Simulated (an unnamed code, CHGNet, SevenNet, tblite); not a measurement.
# PdS (P4₂/m, No. 84), volume per atom

Reference value: 17.08 Å³/atom (measured, temperature not stated, copied from a table, unchecked, not corrected to a static lattice; as tabulated in doi:10.1107/S0108270185009623).

| level (code) | value (Å³/atom) |
|---|---|
| GFN1-xTB (tblite) | 16.96 |
| CHGNet 0.3.0 | 17.73 |
| SevenNet-0 | 17.79 |
| LDA (unnamed code) | ? |
| PBE (unnamed code) | ? |
| PBEsol (unnamed code) | ? |
| RPBE (unnamed code) | 18.18 |
| PBEsol-D3(BJ) (unnamed code) | 16.38 |
| rVV10 (unnamed code) | 18.13 |

Task: Complete the blanks.

Result: 
- LDA (unnamed code), value (Å³/atom): 16.46
- PBE (unnamed code), value (Å³/atom): 17.67
- PBEsol (unnamed code), value (Å³/atom): 16.86

Differences against the reference: GFN1-xTB -0.7 %, CHGNet 0.3.0 +3.8 %, SevenNet-0 +4.2 %, LDA -3.6 %, PBE +3.5 %, PBEsol -1.3 %, RPBE +6.4 %, PBEsol-D3(BJ) -4.1 %, rVV10 +6.1 %.

The reference's temperature isn't stated, so close values are not ranked against it.

The reference isn't brought to a static lattice, while the calculations are for one, so the differences are not the levels' errors alone. A static lattice is as a rule a little smaller than the measured one.  GFN1-xTB: the method was fitted mainly to molecules. GFN1-xTB: the run uses a supercell at the zone centre in place of a k mesh. RPBE, PBEsol-D3(BJ), rVV10: the run has no spin polarisation, which suits PdS, as its square-planar Pd(II) is low-spin and non-magnetic. Cutoffs and k meshes differ between the levels. The unnamed code's density-functional and Hartree–Fock values are scalar-relativistic unless marked +SOC, with PAW data made under PBE.

Machine-learned potentials (CHGNet 0.3.0, SevenNet-0) are trained on DFT data: a solid inside that data is no test of them.

Differences are worked out from the printed values.
